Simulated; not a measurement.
# SiN2H (doublet): one geometry, many settings at a displaced geometry (v2)

What do other methods and options give for SiN2H (doublet) at this geometry, and how long do they take?

Method: the settings change from run to run; program: unnamed code, Gaussian basis.

16 further runs of the same task are left out: 8 that didn't finish, 8 set aside as unsound or not needed. Runs told in other sessions of the task aren't counted.

## 1. The system

The geometry is a PBE0/def2-TZVP stationary point (not a proven minimum) with its atoms shifted at random (size 0.100 Å).

4 atoms, charge 0, spin multiplicity 2.

Atoms are counted from 1 here; the program's logs count them from 0.

Bond lengths: N1–N2 1.251 Å, N1–H4 0.971 Å, N2–Si3 1.613 Å. Angles: N2–N1–H4 112.1°, N1–N2–Si3 166.9°.

Geometry (Å):

```xyz
4
charge 0, multiplicity 2
N     0.0839   -0.1101    1.6913
N    -0.0810    0.0403    0.4601
Si   -0.0043    0.0083   -1.1507
H     0.0788    0.7364    2.1668
```

## 2. CCSDT on ROHF/STO-3G

File in.yaml:

```yaml
crystal:
  periodic: [false, false, false]
  atoms:
    - {symbol: N, position_ang: [0.083940, -0.110058, 1.691251]}
    - {symbol: N, position_ang: [-0.080954, 0.040347, 0.460127]}
    - {symbol: Si, position_ang: [-0.004317, 0.008336, -1.150689]}
    - {symbol: H, position_ang: [0.078796, 0.736435, 2.166778]}
basis:
  gaussian: {orbitals: STO-3G}
magnetization: {spin_polarized: false, initial_magnetization: 1}
correlation: {method: ccsdt, electrons: outside_noble_gas}
```

Started as:

```console
> dft run in.yaml --threads 1 --pin off --events-out ev --progress --plain --max-ram 2393MiB
```

The program printed, shortened:

```text
Functional definition: HF
  name "HF"
  cite "Fock, Z. Phys. 61, 126 (1930) doi:10.1007/BF01340294"
  parent pbe
[...]
346 factors; integrals over basis functions are off by at most 2.9e-8 eV
[...]
mean field -10708.51675621 eV, -393.5307322973 hartree, gradient 1.9e-6 eV, S^2 0.750000; 3 other end points of the search recorded, 0 dependent functions left out
[...]
determinant -10708.51675621 eV, -393.5307322973 hartree, with singles and doubles -10713.68441116 eV, -393.7206401139 hartree
determinant -10706.69615832 eV, -393.4638265590 hartree, with singles and doubles -10711.93552486 eV, -393.6563697280 hartree
determinant -10706.02397509 eV, -393.4391242808 hartree, with singles and doubles -10710.45353740 eV, -393.6019076932 hartree
7 core orbitals not correlated: weight in the atoms' cores, before any rotation towards them, 1.000 or more for the frozen orbitals, at most 0.000 for the correlated occupied ones
reference -10708.51675621 eV, -393.5307322973 hartree; 8, 7 occupied and 5, 6 virtual orbitals, 346 factors
second order -4.55196438 eV of doubles, -0.07863145 eV of singles
cycle   1  -4.49942601 eV  change    1.4e-1 eV  update   2.0e-1
[...]
cycle  23  -5.51397639 eV  change   -5.0e-8 eV  update   1.3e-6
Total energy: -10714.03073260 eV, -393.7333671921 hartree
```

Run time: 0.9 s. Hardware: 1 thread of Arm Neoverse V2, shared host.

From the report: correlation -5.5140 eV; T1 0.045; largest double amplitude 0.12.

## 3. BCCD on UHF/6-31G

Edit in.yaml of step 2 so:

```diff
@@ -8,4 +8,4 @@
 basis:
-  gaussian: {orbitals: STO-3G}
-magnetization: {spin_polarized: false, initial_magnetization: 1}
-correlation: {method: ccsdt, electrons: outside_noble_gas}
+  gaussian: {orbitals: 6-31G}
+magnetization: {spin_polarized: true, initial_magnetization: 1}
+correlation: {method: bccd, electrons: outside_noble_gas}
```

Launched as before.

The program printed, shortened:

```text
Functional definition: HF
  name "HF"
  cite "Fock, Z. Phys. 61, 126 (1930) doi:10.1007/BF01340294"
  parent pbe
[...]
441 factors; integrals over basis functions are off by at most 2.7e-4 eV
[...]
mean field -10836.28449252 eV, -398.2261100026 hartree, gradient 7.4e-6 eV, S^2 1.017829; 13 other end points of the search recorded, 0 dependent functions left out
determinant -10836.28449252 eV, -398.2261100026 hartree, with singles and doubles -10843.64263805 eV, -398.4965168633 hartree
determinant -10834.91182842 eV, -398.1756655276 hartree, with singles and doubles -10842.16413437 eV, -398.4421828553 hartree
determinant -10834.50967900 eV, -398.1608868089 hartree, with singles and doubles -10842.14183975 eV, -398.4413635432 hartree
determinant -10833.97018708 eV, -398.1410608465 hartree, with singles and doubles -10840.45492874 eV, -398.3793707071 hartree
determinant -10833.82217447 eV, -398.1356214835 hartree, with singles and doubles -10840.91527695 eV, -398.3962881915 hartree
determinant -10833.78364516 eV, -398.1342055574 hartree, with singles and doubles -10840.92998750 eV, -398.3968287943 hartree
determinant -10833.40617606 eV, -398.1203338236 hartree, with singles and doubles -10839.97045891 eV, -398.3615667689 hartree
7 core orbitals not correlated: weight in the atoms' cores, before any rotation towards them, 1.000 or more for the frozen orbitals, at most 0.000 for the correlated occupied ones
reference -10836.28449252 eV, -398.2261100026 hartree; 8, 7 occupied and 18, 19 virtual orbitals, 441 factors
second order -6.48708809 eV of doubles, -0.00000000 eV of singles
cycle   1  -7.28265422 eV  change    7.5e-2 eV  update   3.4e-2
[...]
cycle  14  -7.31115784 eV  change    1.2e-5 eV  update   1.5e-5
WARN: the results are in doubt because among natural orbitals full CI differs from the method by -0.114 eV
Total energy: -10843.59565036 eV, -398.4947900976 hartree
In doubt: among natural orbitals full CI differs from the method by -0.114 eV
```

It took 2.6 s on 1 thread of Arm Neoverse V2, shared host.

From the report: ⟨S²⟩ of the determinant 1.018 (pure doublet: 0.75); correlation -7.3112 eV; largest double amplitude 0.10. The program marks this result as in doubt; its last lines say why.

## 4. CASSCF(1,3)/6-31G

Edit in.yaml of step 3 so:

```diff
@@ -9,3 +9,4 @@
   gaussian: {orbitals: 6-31G}
-magnetization: {spin_polarized: true, initial_magnetization: 1}
-correlation: {method: bccd, electrons: outside_noble_gas}
+magnetization: {spin_polarized: false, initial_magnetization: 1}
+correlation: {active_space: {window: {electrons: 1, orbitals: 3}}}
+scf: {lower_state_search: off}
```

Launched as before.

The program printed:

```text
Functional definition: HF
  name "HF"
  cite "Fock, Z. Phys. 61, 126 (1930) doi:10.1007/BF01340294"
  parent pbe
  exchange = exact_x
  correlation = 0
these checks for a lower state are left out or cut short: stability, starts, cluster_reference, orbital_swaps, neighbouring_geometries, increment
441 factors; integrals over basis functions are off by at most 2.7e-4 eV
mean field evaluation 1: about -10833.8933 eV, gradient 2.3e1 eV
mean field evaluation 2: about -10833.9024 eV, gradient 2.3e1 eV
mean field evaluation 4: about -10835.7171 eV, gradient 2.7e0 eV
mean field evaluation 8: about -10835.8208 eV, gradient 5.5e-1 eV
mean field -10835.84970339 eV, -398.2101317967 hartree, gradient 6.3e-6 eV, S^2 0.750000; 0 other end points of the search recorded, 0 dependent functions left out
reference -10835.84970339 eV, -398.2101317967 hartree; 15, 14 occupied and 18, 19 virtual orbitals, 441 factors
state -10835.84970339 eV, -398.2101317967 hartree
Total energy: -10835.84970339 eV, -398.2101317967 hartree
Checks for a lower state left out: stability, starts, cluster_reference, orbital_swaps, neighbouring_geometries, increment
```

It took 0.21 s on 1 thread of Arm Neoverse V2, shared host.

From the report: 3 determinants; active occupations 1.00, 0.00, 0.00. With so small a space the active step adds no correlation: the energy is the mean field's.

## 5. CCSD on ROHF/cc-pVDZ

Edit in.yaml of step 4 so:

```diff
@@ -8,5 +8,4 @@
 basis:
-  gaussian: {orbitals: 6-31G}
+  gaussian: {orbitals: cc-pVDZ, fitting: {mean_field: def2-universal-jkfit}}
 magnetization: {spin_polarized: false, initial_magnetization: 1}
-correlation: {active_space: {window: {electrons: 1, orbitals: 3}}}
-scf: {lower_state_search: off}
+correlation: {method: ccsd, electrons: valence}
```

The command is unchanged.

The program printed, shortened:

```text
Functional definition: HF
  name "HF"
  cite "Fock, Z. Phys. 61, 126 (1930) doi:10.1007/BF01340294"
  parent pbe
[...]
300 factors; integrals over basis functions are off by at most 1.8e-1 eV
[...]
mean field -10838.61965682 eV, -398.3119257077 hartree, gradient 2.1e-6 eV, S^2 0.750000; 5 other end points of the search recorded, 0 dependent functions left out
[...]
determinant -10838.61965682 eV, -398.3119257077 hartree, with singles and doubles -10850.25435093 eV, -398.7394928302 hartree
determinant -10836.96390948 eV, -398.2510781153 hartree, with singles and doubles -10848.75647644 eV, -398.6844469578 hartree
7 core orbitals not correlated: weight in the atoms' cores, before any rotation towards them, 1.000 or more for the frozen orbitals, at most 0.000 for the correlated occupied ones
reference -10838.61965682 eV, -398.3119257077 hartree; 8, 7 occupied and 36, 37 virtual orbitals, 300 factors
second order -10.96596753 eV of doubles, -0.13187814 eV of singles
cycle   1  -11.63642443 eV  change   -1.7e-3 eV  update   5.0e-3
[...]
cycle  12  -11.64248251 eV  change    9.7e-6 eV  update   8.1e-6
WARN: the results are in doubt because among natural orbitals full CI differs from the method by -0.109 eV
Total energy: -10850.26213933 eV, -398.7397790484 hartree
In doubt: among natural orbitals full CI differs from the method by -0.109 eV
```

It took 3.1 s on 1 thread of Arm Neoverse V2, shared host.

From the report: correlation -11.6425 eV; T1 0.046; largest double amplitude 0.07. Mind the lines of doubt at the end of the log.

## 6. CISD/cc-pVDZ

Edit in.yaml of step 5 so:

```diff
@@ -8,4 +8,6 @@
 basis:
-  gaussian: {orbitals: cc-pVDZ, fitting: {mean_field: def2-universal-jkfit}}
+  gaussian: {orbitals: cc-pVDZ}
 magnetization: {spin_polarized: false, initial_magnetization: 1}
-correlation: {method: ccsd, electrons: valence}
+correlation: {active_space: {ras: {orbitals: [7, 1, 36], electrons: 15, max_holes: 2, max_particles: 2}, fixed_orbitals: true}}
+accuracy: high
+scf: {lower_state_search: full}
```

Launched as before.

The program printed, shortened:

```text
Functional definition: HF
  name "HF"
  cite "Fock, Z. Phys. 61, 126 (1930) doi:10.1007/BF01340294"
  parent pbe
[...]
1080 factors; integrals over basis functions are off by at most 3.2e-9 eV
[...]
mean field -10838.62178600 eV, -398.3120039537 hartree, gradient 2.8e-8 eV, S^2 0.750000; 10 other end points of the search recorded, 0 dependent functions left out
reference -10838.62178600 eV, -398.3120039537 hartree; 15, 14 occupied and 36, 37 virtual orbitals, 1080 factors
state -10848.85000535 eV, -398.6878840818 hartree
Total energy: -10848.85000535 eV, -398.6878840818 hartree
```

Run time: 8.5 s. Hardware: 1 thread of Arm Neoverse V2, shared host.

From the report: 164,852 determinants.

## 7. CCSDT on UHF/6-31G

File in.yaml:

```yaml
crystal:
  periodic: [false, false, false]
  atoms:
    - {symbol: N, position_ang: [0.083940, -0.110058, 1.691251]}
    - {symbol: N, position_ang: [-0.080954, 0.040347, 0.460127]}
    - {symbol: Si, position_ang: [-0.004317, 0.008336, -1.150689]}
    - {symbol: H, position_ang: [0.078796, 0.736435, 2.166778]}
basis:
  gaussian: {orbitals: 6-31G}
magnetization: {spin_polarized: true, initial_magnetization: 1}
hamiltonian: {pseudopotentials: {relativity: none}}
correlation: {method: ccsdt, electrons: outside_noble_gas}
accuracy: high
output: {forces: true}
```

Launched as before.

The program printed, shortened:

```text
Functional definition: HF
  name "HF"
  cite "Fock, Z. Phys. 61, 126 (1930) doi:10.1007/BF01340294"
  parent pbe
[...]
763 factors; integrals over basis functions are off by at most 3.4e-9 eV
[...]
mean field -10836.28459231 eV, -398.2261136700 hartree, gradient 3.6e-8 eV, S^2 1.017829; 13 other end points of the search recorded, 0 dependent functions left out
determinant -10836.28459231 eV, -398.2261136700 hartree, with singles and doubles -10843.64275157 eV, -398.4965210352 hartree
determinant -10834.91194727 eV, -398.1756698950 hartree, with singles and doubles -10842.16426320 eV, -398.4421875898 hartree
determinant -10834.50979398 eV, -398.1608910341 hartree, with singles and doubles -10842.14196814 eV, -398.4413682613 hartree
determinant -10833.97030537 eV, -398.1410651936 hartree, with singles and doubles -10840.45505883 eV, -398.3793754875 hartree
[...]
7 core orbitals not correlated: weight in the atoms' cores, before any rotation towards them, 1.000 or more for the frozen orbitals, at most 0.000 for the correlated occupied ones
reference -10836.28459231 eV, -398.2261136700 hartree; 8, 7 occupied and 18, 19 virtual orbitals, 763 factors
second order -6.48713017 eV of doubles, -0.00000000 eV of singles
cycle   1  -6.60638984 eV  change   -1.2e-1 eV  update   1.3e-1
[...]
cycle  40  -7.70111920 eV  change  -4.8e-10 eV  update   1.6e-9
[...]
Total energy: -10843.98571151 eV, -398.5091245805 hartree
Atom 0 at     0.083940    -0.110058     1.691251 Å, force     0.151340    -3.013266     1.247478 eV/Å
Atom 1 at    -0.080954     0.040347     0.460127 Å, force    -0.026851     0.168926    -0.264145 eV/Å
Atom 2 at    -0.004317     0.008336    -1.150689 Å, force    -0.094691    -0.024221    -2.880179 eV/Å
Atom 3 at     0.078796     0.736435     2.166778 Å, force    -0.029798     2.868560     1.896847 eV/Å
Dipole moment:     0.020763     0.317817     0.024115 e Å
```

Run time: 86 s. Hardware: 1 thread of Arm Neoverse V2, shared host; peak memory 0.7 GiB.

From the report: ⟨S²⟩ of the determinant 1.018 (pure doublet: 0.75); correlation -7.7011 eV; T1 0.058; largest double amplitude 0.12.

## 8. The runs in one table

 † marks a result that the program doubts.

```
                 level         correlated  functions  energy (eV)    time
  CCSDT on ROHF/STO-3G  outside noble gas         20  -10714.0307   0.9 s
   BCCD on UHF/6-31G †  outside noble gas         33  -10843.5957   2.6 s
     CASSCF(1,3)/6-31G                            33  -10835.8497  0.21 s
CCSD on ROHF/cc-pVDZ †            valence         51  -10850.2621   3.1 s
          CISD/cc-pVDZ  outside noble gas         51  -10848.8500   8.5 s
    CCSDT on UHF/6-31G  outside noble gas         33  -10843.9857    86 s
```

## 9. Outcome

| quantity | value |
| --- | --- |
| runs | 6 |
| quickest | CASSCF(1,3)/6-31G, 0.21 s |
| slowest | CCSDT on UHF/6-31G, 86 s |

What this shows: Total energies in different bases, with other cores or another treatment of relativity can't be set against each other. CCSDT on UHF/6-31G took 407 times as long as CASSCF(1,3)/6-31G; the jobs differ in more than the method.
